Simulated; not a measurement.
With HSE06 in a plane-wave PAW code, InAgTe2 in the chalcopyrite structure (I-42d) relaxes to a = 6.532 Å, c = 12.828 Å. In has 4 nearest neighbours from 2.81 Å (tetrahedral); Te has 4 nearest neighbours from 2.81 Å (tetrahedral); Ag has 4 nearest neighbours from 2.81 Å (tetrahedral).

The Kohn–Sham gap is 0.98 eV (direct). The valence maximum lies at Γ and the conduction minimum at Γ.

Measured, for comparison: gap (eV) 1.04 [direct or pseudo-direct at Γ; temperature not stated; as given in Arghya Ghosh, Subrata Jana, Dimple Rani et al., Physical review. B. (2024), arXiv:2401.16805] against 0.98 (no spin–orbit coupling). The calculation is for a static lattice.

Symmetry was held in the HSE06 relaxation. No spin polarisation was allowed. The hybrid was solved on a coarse mesh, the path and, where they were found, the r²SCAN edge points; its band edges are the extreme levels among these. Spin–orbit coupling is left out wherever it is not named.

Potentials: the later of the program's two PAW sets.
